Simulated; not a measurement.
According to DFT-r²SCAN+D4 with PAW potentials, Sc in the hcp (Mg type) structure (P6_3/mmc) relaxes to a = 3.321 Å, c = 5.174 Å. Sc has 12 nearest neighbours from 3.22 Å (anticuboctahedral).

Electronic character: metallic (no gap).

Measured, for comparison: V (Å³/atom) 24.77 [static lattice; 0 K; as given in K. Lejaeghere, V. Van Speybroeck, G. Van Oost et al., Critical reviews in solid state and materials sciences (2013), arXiv:1204.2733] against 24.71. The calculation is for a static lattice.

Symmetry was held in the r²SCAN+D4 relaxation. The run is not spin-polarised. The pairwise dispersion correction was not fitted to metals. Axis ratios of metals converge slowly with the k-mesh, so a and c are less sure than the volume.

Potentials: the earlier of the program's two PAW sets. The files were generated under PBE; for other functionals the program regenerates the frozen cores, and for LDA and PBEsol the local potential too.
